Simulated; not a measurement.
# H₂O+ (doublet): one geometry, many settings

What do other methods and options give for H₂O+ (doublet) at this geometry, and how long do they take?

Program: an electronic-structure code, Gaussian basis. Level of theory: the settings change from run to run. These are calculated values, not measurements.

10 further runs of the same task are left out: 2 that didn't finish, 8 set aside as unsound or not needed.

### 1 The geometry

The geometry is a PBE0/def2-TZVP stationary point (not a proven minimum).

3 atoms, charge 1, spin multiplicity 2.

Atoms are counted from 1 here; the program's logs count them from 0.

Bond lengths: O1–H2 1.004 Å, O1–H3 1.004 Å. Angles: H2–O1–H3 109.8°.

### 2 CCSDT(Q)/B on ROHF/cc-pVDZ

The input, in.yaml:

```yaml
crystal:
  periodic: [false, false, false]
  atoms:
    - {symbol: O, position_ang: [0.000000, -0.064607, 0.000000]}
    - {symbol: H, position_ang: [0.000000, 0.512764, -0.821140]}
    - {symbol: H, position_ang: [0.000000, 0.512764, 0.821140]}
basis:
  gaussian: {orbitals: cc-pVDZ, point_charges: [{charge: 0.50, position_ang: [2.502, 0.059, -0.870]}]}
total_charge: 1
magnetization: {spin_polarized: false, initial_magnetization: 1}
correlation: {method: ccsdt_q_b, electrons: valence}
scf: {omitted_lower_state_checks: [cluster_reference]}
```

Launch:

```console
dft run in.yaml --threads 1 --pin off --events-out ev --progress --plain --max-ram 2393MiB
```

Log, shortened:

```text
Functional definition: HF
  name "HF"
  cite "Fock, Z. Phys. 61, 126 (1930) doi:10.1007/BF01340294"
  parent pbe
[...]
385 factors; integrals over basis functions are off by at most 1.1e-7 eV
[...]
mean field -2055.36466853 eV, -75.5332583924 hartree, gradient 1.2e-6 eV, S^2 0.750000; 0 other end points of the search recorded, 0 dependent functions left out
1 core orbitals not correlated: weight in the atoms' cores, before any rotation towards them, 1.000 or more for the frozen orbitals, at most 0.000 for the correlated occupied ones
reference -2055.36466853 eV, -75.5332583924 hartree; 4, 3 occupied and 19, 20 virtual orbitals, 385 factors
second order -4.20967973 eV of doubles, -0.08284196 eV of singles
cycle   1  -4.62427594 eV  change   -3.3e-1 eV  update   3.6e-2
[...]
cycle  17  -4.81735519 eV  change    2.5e-7 eV  update   2.7e-7
perturbative correction -0.00612949 eV, -0.0002252548 hartree
Total energy: -2060.18815322 eV, -75.7105181852 hartree
Checks for a lower state left out: cluster_reference
```

Run time: 2.3 s. Hardware: 1 thread of Arm Neoverse V1, shared host.

From the report: correlation -4.8235 eV; T1 0.013; largest double amplitude 0.04.

### 3 CASCI(3,4)/def2-mTZVP

The input, in.yaml:

```yaml
crystal:
  periodic: [false, false, false]
  atoms:
    - {symbol: O, position_ang: [0.000000, -0.064607, 0.000000]}
    - {symbol: H, position_ang: [0.000000, 0.512764, -0.821140]}
    - {symbol: H, position_ang: [0.000000, 0.512764, 0.821140]}
basis:
  gaussian: {orbitals: def2-mTZVP}
total_charge: 1
magnetization: {spin_polarized: false, initial_magnetization: 1}
correlation: {active_space: {window: {electrons: 3, orbitals: 4}, fixed_orbitals: true}}
```

Same command.

Log:

```text
Functional definition: HF
  name "HF"
  cite "Fock, Z. Phys. 61, 126 (1930) doi:10.1007/BF01340294"
  parent pbe
  exchange = exact_x
  correlation = 0
284 factors; integrals over basis functions are off by at most 1.1e-3 eV
mean field evaluation 1: about -2056.1877 eV, gradient 3.8e1 eV
mean field evaluation 2: about -2056.1887 eV, gradient 3.8e1 eV
mean field evaluation 4: about -2058.4618 eV, gradient 1.7e0 eV
mean field evaluation 8: about -2058.4709 eV, gradient 1.9e-4 eV
mean field -2058.47085939 eV, -75.6474088010 hartree, gradient 2.3e-6 eV, S^2 0.750000; 0 other end points of the search recorded, 0 dependent functions left out
reference -2058.47085939 eV, -75.6474088010 hartree; 5, 4 occupied and 25, 26 virtual orbitals, 284 factors
state -2058.47959249 eV, -75.6477297363 hartree
Total energy: -2058.47959249 eV, -75.6477297363 hartree
```

Run time: 0.12 s. Hardware: 1 thread of Arm Neoverse V1, shared host.

From the report: 6 determinants; active occupations 2.00, 1.00, 0.00, 0.00.

### 4 MRCISD+Q(relaxed)(9,5)/def2-mTZVP

in.yaml, as its differences from that of step 3:

```diff
@@ -10,2 +10,2 @@
 magnetization: {spin_polarized: false, initial_magnetization: 1}
-correlation: {active_space: {window: {electrons: 3, orbitals: 4}, fixed_orbitals: true}}
+correlation: {method: fic_mrcisd_q_relaxed, electrons: all, active_space: {window: {electrons: 9, orbitals: 5}}}
```

Same command.

Log, shortened:

```text
Functional definition: HF
  name "HF"
  cite "Fock, Z. Phys. 61, 126 (1930) doi:10.1007/BF01340294"
  parent pbe
[...]
284 factors; integrals over basis functions are off by at most 1.1e-3 eV
[...]
mean field -2058.47085939 eV, -75.6474088010 hartree, gradient 2.3e-6 eV, S^2 0.750000; 0 other end points of the search recorded, 0 dependent functions left out
reference -2058.47085939 eV, -75.6474088010 hartree; 5, 4 occupied and 25, 26 virtual orbitals, 284 factors
state -2058.47085939 eV, -75.6474088010 hartree
contracted CI cycle   1: correlation 0.00000000 eV, 0.0000000000 hartree, residual 4.19e1 eV
contracted CI cycle   2: correlation -4.94630450 eV, -0.1817733377 hartree, residual 4.12e0 eV
contracted CI cycle   3: correlation -5.07025051 eV, -0.1863282694 hartree, residual 1.04e0 eV
contracted CI cycle   4: correlation -5.07826772 eV, -0.1866228966 hartree, residual 2.82e-1 eV
contracted CI cycle   5: correlation -5.07865123 eV, -0.1866369901 hartree, residual 6.32e-2 eV
contracted CI cycle   6: correlation -5.07867457 eV, -0.1866378481 hartree, residual 1.44e-2 eV
contracted CI cycle   7: correlation -5.07867624 eV, -0.1866379093 hartree, residual 4.74e-3 eV
contracted CI cycle   8: correlation -5.07867635 eV, -0.1866379134 hartree, residual 1.06e-3 eV
state -2058.47085939 eV, -75.6474088010 hartree; corrected -2063.78785944 eV, -75.8428049488 hartree
Total energy: -2063.78785944 eV, -75.8428049488 hartree
```

Wall time 0.45 s (1 thread of Arm Neoverse V1, shared host).

From the report: 1 determinant; active occupations 2.00, 2.00, 2.00, 2.00, 1.00.

### 5 MRCISD+Q(relaxed)(5,7)/cc-pVDZ

The input, in.yaml:

```yaml
crystal:
  periodic: [false, false, false]
  atoms:
    - {symbol: O, position_ang: [0.000000, -0.064607, 0.000000]}
    - {symbol: H, position_ang: [0.000000, 0.512764, -0.821140]}
    - {symbol: H, position_ang: [0.000000, 0.512764, 0.821140]}
basis:
  gaussian: {orbitals: cc-pVDZ, fitting: {mean_field: def2-universal-jkfit}}
total_charge: 1
magnetization: {spin_polarized: false, initial_magnetization: 1}
correlation: {method: fic_mrcisd_q_relaxed, electrons: all, active_space: {window: {electrons: 5, orbitals: 7}}}
```

Launched as before.

Log, shortened:

```text
Functional definition: HF
  name "HF"
  cite "Fock, Z. Phys. 61, 126 (1930) doi:10.1007/BF01340294"
  parent pbe
[...]
113 factors; integrals over basis functions are off by at most 2.3e-1 eV
[...]
mean field -2057.97162251 eV, -75.6290621839 hartree, gradient 1.1e-6 eV, S^2 0.750000; 0 other end points of the search recorded, 0 dependent functions left out
reference -2057.97162251 eV, -75.6290621839 hartree; 5, 4 occupied and 19, 20 virtual orbitals, 113 factors
state -2059.94368266 eV, -75.7015340579 hartree
contracted CI cycle   1: correlation 0.00000000 eV, 0.0000000000 hartree, residual 2.03e1 eV
contracted CI cycle   2: correlation -2.75099585 eV, -0.1010972327 hartree, residual 3.49e0 eV
contracted CI cycle   3: correlation -2.84355198 eV, -0.1044986077 hartree, residual 1.07e0 eV
contracted CI cycle   4: correlation -2.85297940 eV, -0.1048450590 hartree, residual 4.48e-1 eV
contracted CI cycle   5: correlation -2.85476184 eV, -0.1049105626 hartree, residual 1.71e-1 eV
contracted CI cycle   6: correlation -2.85505675 eV, -0.1049214002 hartree, residual 6.64e-2 eV
contracted CI cycle   7: correlation -2.85510059 eV, -0.1049230116 hartree, residual 2.56e-2 eV
contracted CI cycle   8: correlation -2.85510770 eV, -0.1049232729 hartree, residual 1.17e-2 eV
contracted CI cycle   9: correlation -2.85510917 eV, -0.1049233266 hartree, residual 5.81e-3 eV
contracted CI cycle  10: correlation -2.85510953 eV, -0.1049233401 hartree, residual 2.53e-3 eV
contracted CI cycle  11: correlation -2.85510960 eV, -0.1049233426 hartree, residual 9.93e-4 eV
state -2059.94368266 eV, -75.7015340579 hartree; corrected -2062.86900902 eV, -75.8090378186 hartree
Total energy: -2062.86900902 eV, -75.8090378186 hartree
```

It took 3.1 s on 1 thread of Arm Neoverse V1, shared host.

From the report: 186 determinants; active occupations 1.98, 1.97, 1.00, 0.02, 0.02, 0.00, 0.00.

### 6 CASSCF(1,2)/def2-SVPD

The input, in.yaml:

```yaml
crystal:
  periodic: [false, false, false]
  atoms:
    - {symbol: O, position_ang: [0.000000, -0.064607, 0.000000]}
    - {symbol: H, position_ang: [0.000000, 0.512764, -0.821140]}
    - {symbol: H, position_ang: [0.000000, 0.512764, 0.821140]}
basis:
  gaussian: {orbitals: def2-SVPD}
total_charge: 1
magnetization: {spin_polarized: false, initial_magnetization: 1}
correlation: {active_space: {window: {electrons: 1, orbitals: 2}}}
```

Same command.

Log:

```text
Functional definition: HF
  name "HF"
  cite "Fock, Z. Phys. 61, 126 (1930) doi:10.1007/BF01340294"
  parent pbe
  exchange = exact_x
  correlation = 0
379 factors; integrals over basis functions are off by at most 1.1e-3 eV
mean field evaluation 1: about -2054.0011 eV, gradient 3.4e1 eV
mean field evaluation 2: about -2054.0030 eV, gradient 3.4e1 eV
mean field evaluation 4: about -2056.1670 eV, gradient 1.7e0 eV
mean field evaluation 8: about -2056.1767 eV, gradient 3.0e-4 eV
mean field -2056.17667341 eV, -75.5630990212 hartree, gradient 7.9e-7 eV, S^2 0.750000; 0 other end points of the search recorded, 0 dependent functions left out
reference -2056.17667341 eV, -75.5630990212 hartree; 5, 4 occupied and 34, 35 virtual orbitals, 379 factors
state -2056.17667341 eV, -75.5630990212 hartree
Total energy: -2056.17667341 eV, -75.5630990212 hartree
```

It took 0.42 s on 1 thread of Arm Neoverse V1, shared host.

From the report: 2 determinants; active occupations 1.00, 0.00. With so small a space the active step adds no correlation: the energy is the mean field's.

### 7 CISDT/6-31G

in.yaml, as its differences from that of step 6:

```diff
@@ -7,5 +7,5 @@
 basis:
-  gaussian: {orbitals: def2-SVPD}
+  gaussian: {orbitals: 6-31G}
 total_charge: 1
 magnetization: {spin_polarized: false, initial_magnetization: 1}
-correlation: {active_space: {window: {electrons: 1, orbitals: 2}}}
+correlation: {active_space: {ras: {orbitals: [3, 1, 8], electrons: 7, max_holes: 3, max_particles: 3}, fixed_orbitals: true}}
```

Same command.

Log:

```text
Functional definition: HF
  name "HF"
  cite "Fock, Z. Phys. 61, 126 (1930) doi:10.1007/BF01340294"
  parent pbe
  exchange = exact_x
  correlation = 0
139 factors; integrals over basis functions are off by at most 2.6e-4 eV
mean field evaluation 1: about -2054.7346 eV, gradient 3.2e1 eV
mean field evaluation 2: about -2054.7388 eV, gradient 3.2e1 eV
mean field evaluation 4: about -2056.7290 eV, gradient 1.4e0 eV
mean field evaluation 8: about -2056.7344 eV, gradient 1.3e-3 eV
mean field -2056.73436577 eV, -75.5835938373 hartree, gradient 1.3e-6 eV, S^2 0.750000; 0 other end points of the search recorded, 0 dependent functions left out
reference -2056.73436577 eV, -75.5835938373 hartree; 5, 4 occupied and 8, 9 virtual orbitals, 139 factors
state -2059.59244787 eV, -75.6886264172 hartree
Total energy: -2059.59244787 eV, -75.6886264172 hartree
```

Run time: 0.48 s. Hardware: 1 thread of Arm Neoverse V1, shared host.

From the report: 3,439 determinants.

### 8 The runs in one table

```csv
level,correlated,functions,energy (eV),time
CCSDT(Q)/B on ROHF/cc-pVDZ (beside a point charge),valence,24,-2060.1882,2.3 s
"CASCI(3,4)/def2-mTZVP",,30,-2058.4796,0.12 s
"MRCISD+Q(relaxed)(9,5)/def2-mTZVP",all,30,-2063.7879,0.45 s
"MRCISD+Q(relaxed)(5,7)/cc-pVDZ",all,24,-2062.8690,3.1 s
"CASSCF(1,2)/def2-SVPD",,39,-2056.1767,0.42 s
CISDT/6-31G,outside noble gas,13,-2059.5924,0.48 s
```

### 9 Results

```
quantity                                  value
    runs                                      6
quickest          CASCI(3,4)/def2-mTZVP, 0.12 s
 slowest  MRCISD+Q(relaxed)(5,7)/cc-pVDZ, 3.1 s
```

**Reading.** Total energies in different bases, with other cores or another treatment of relativity can't be set against each other. MRCISD+Q(relaxed)(5,7)/cc-pVDZ took 26 times as long as CASCI(3,4)/def2-mTZVP; the jobs differ in more than the method.
